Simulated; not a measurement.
In DFT-PBE+D3(BJ) with PAW potentials, GaS in the hexagonal phase (P6_3/mmc; Ga on 4f, S on 4f) relaxes to a = 3.591 Å, c = 15.447 Å. Ga has 3 nearest neighbours from 2.34 Å (trigonal pyramidal); S has 3 nearest neighbours from 2.34 Å (trigonal pyramidal). Against the elements it lies at -0.67 eV/atom, with no fitted shifts.

The Kohn–Sham gap is 1.56 eV (indirect). The valence maximum lies at Γ and the conduction minimum at M (3 equivalent valleys). The screened hybrid HSE06 puts the gap at 2.25 eV. Gap from PBE+D3(BJ) with spin–orbit coupling: 1.55 eV. The electron mass is 0.26, 0.95, 4.8 mₑ (principal values). The hole mass is 0.15, 2.6, 2.6 mₑ (principal values).

An equation-of-state fit gives a bulk modulus of 27.6 GPa. The relaxed-ion elastic constants in GPa are C11 = 111, C12 = 28.3, C13 = 9.7, C33 = 38.8, C44 = 9.6. The elastic constants imply a Debye temperature near 278 K. Perturbation theory gives ε∞ = 6.99 (xx = yy), 5.49 (zz). Letting the ions move raises it to ε0 = 10.2 (xx = yy), 6.00 (zz). Born charges are Ga +1.84, S -1.84 e. The phonon dispersion is stable (no imaginary branch). Without the LO–TO term the highest mode at Γ lies at 358 cm⁻¹. Bader charges are Ga +0.82, S -0.82 e.

Measured, for comparison: gap (eV) 2.50 [compiled measured gap; temperature not stated; as given in Manish Kothakonda, Aaron D. Kaplan, Eric B. Isaacs et al., ACS Materials Au (2022), arXiv:2208.02841] against 1.56 (1.55 with spin–orbit coupling); HSE06 2.25. The calculation is for a static lattice.

The cell was relaxed with PBE+D3(BJ) under the symmetry of its start. The references are the lowest solids computed at this level, not always the standard phases. Spin–orbit coupling is left out wherever it is not named.

Potentials: the later of the program's two PAW sets.
